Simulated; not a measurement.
## Eu: computed property card

Eu:
```xyz
1
Lattice="-2.2228 2.2228 2.2228 2.2228 -2.2228 2.2228 2.2228 2.2228 -2.2228" Properties=species:S:1:pos:R:3 pbc="T T T"
Eu     0.0000     0.0000     0.0000
```
Starting moments (μB, in the order of the atoms Eu): 7.8.

Space group Im-3m (No. 229), bcc (W type); conventional cell a = b = c = 4.446 Å, α = β = γ = 90.00°.

Method: r²SCAN (plane waves, PAW). Structure relaxed to zero pressure with the same functional. Other levels are named where they apply.

**Cell and energy**

| Property | Result |
|---|---|
| Volume per atom | 43.93 Å³ |
| Density | 5.74 g/cm³ |

**Electronic structure**

| Quantity | Value |
|---|---|
| Electronic character | metallic (no gap) |
| Density of states at the Fermi level | 1.8 states/eV per atom (mean over ±0.08 eV) |

**Magnetism**

| Quantity | Value |
|---|---|
| Magnetic order | ferromagnetic |
| Net moment | 7.86 μB per atom |

**Mechanics**

| Property | Value |
|---|---|
| Bulk modulus (Birch–Murnaghan fit) | 14.3 GPa |
| Pressure derivative B′ | 3.6 |
| Elastic constants (relaxed ions, GPa) | C11 = 17.5, C12 = 12.6, C44 = 12.8 |
| Mechanical stability | stable (all eigenvalues of C positive) |
| Hill bulk and shear moduli | 14.2 and 6.7 GPa |
| Young's modulus | 17.4 GPa |
| Poisson's ratio | 0.30 |
| Debye temperature from the elastic constants | 102 K |

Measured values beside these (the calculation is for a static lattice, so differences also hold thermal and zero-point effects unless the basis says static lattice):

```tsv
quantity	measured	r²SCAN	basis and source
B₀ (GPa)	10.9	14.3	room temperature; as given in arXiv:1012.3782
```

The cell was relaxed with r²SCAN under the symmetry of its start. Spin order of the final state: ferromagnetic, chosen from 3 collinear starts compared on coarse meshes (ties went to the first, and starts can fall back to one state), not a proven ground state. Textbook magnetic order: helical. The 4f shell is in the valence, and the state reached may lie above the lowest one. Other orbital occupations within this spin state were not tried. No Hubbard U is applied. As this level gives no gap, shear constants depend on the k-mesh and smearing (Fermi–Dirac, 0.1 eV here). Scalar-relativistic: spin–orbit coupling is off unless named, which matters more the heavier the elements.

Potentials: the later of the program's two PAW sets.
